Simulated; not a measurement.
Molecule: trans-1,3-butadiene, C₄H₆ (charge 0, singlet). SMILES: C=CC=C
Structure (B3LYP-D3(BJ)/def2-TZVP minimum search):
```
C
C 1 1.3340
H 2 1.0816 1 121.71
H 2 1.0839 3 116.96 1 -180.00
H 1 1.0866 2 119.46 3 0.00
C 1 1.4517 5 116.32 2 -180.00
C 6 1.3340 1 124.23 5 0.00
H 7 1.0816 6 121.71 1 -180.00
H 7 1.0839 8 116.96 6 180.00
H 6 1.0866 7 119.46 8 0.00
```
Charge 0, spin multiplicity 1.

Wanted: enthalpy of formation at 298 K, in kcal/mol. Terms: 6-31G* and kin with 6d, 5d where marked; open shells spin-unrestricted; non-relativistic; no spin-orbit coupling; no dispersion term unless named. First-principles rows: single points at B3LYP-D3(BJ) geometries, with unscaled harmonic terms from B3LYP/6-31G* at its own minima, enthalpies of formation by atomisation with measured atoms. The Hartree-Fock reference of C=CC=C is unstable towards a lower, spin-broken solution.

| species | coefficient | E at HF/6-31G*, Eh | E at B3LYP/def2-TZVPD, Eh | H(298 K) - E, kcal/mol |
|---|---|---|---|---|
| C=CC=C | +1 | -154.91893 | -156.05832 | 57.14 |
| C atom | -4 | -37.68086 | -37.85953 | - |
| H atom | -6 | -0.49823 | -0.50215 | - |

The atoms take no thermal term, since their enthalpies of formation at 0 K are used: the result is the sum of coefficient times E, plus the molecule's thermal term, plus number times (enthalpy of formation minus H(298) - H(0)) over the atoms. Measured values of the atoms (G2/97 table in ASE), kcal/mol:

| atom | number | enthalpy of formation of the gas at 0 K | H(298) - H(0) of the element's standard state |
|---|---|---|---|
| C | 4 | 169.98 | 0.25 |
| H | 6 | 51.63 | 1.01 |

Measured values: G2/97 table in ASE (Curtiss et al.); they hold spin-orbit and core effects, anharmonicity and other conformers.  Value to compare with, the measured value: 26.3 kcal/mol. 1 Eh = 627.5095 kcal/mol.

### Question
Compute it at each level from the table, and compare with the measured value.

### Answer

- HF/6-31G*: the sum of coefficient times E is -1.20611 Eh, or -756.85 kcal/mol; the thermal terms add 57.14; the atoms' measured terms add 982.64. Result: 282.9 kcal/mol. Its error against the measured value is 256.6 kcal/mol.
- B3LYP/def2-TZVPD: the sum of coefficient times E is -1.60730 Eh, or -1008.60 kcal/mol; the thermal terms add 57.14; the atoms' measured terms add 982.64. Result: 31.2 kcal/mol. Its error against the measured value is 4.9 kcal/mol.
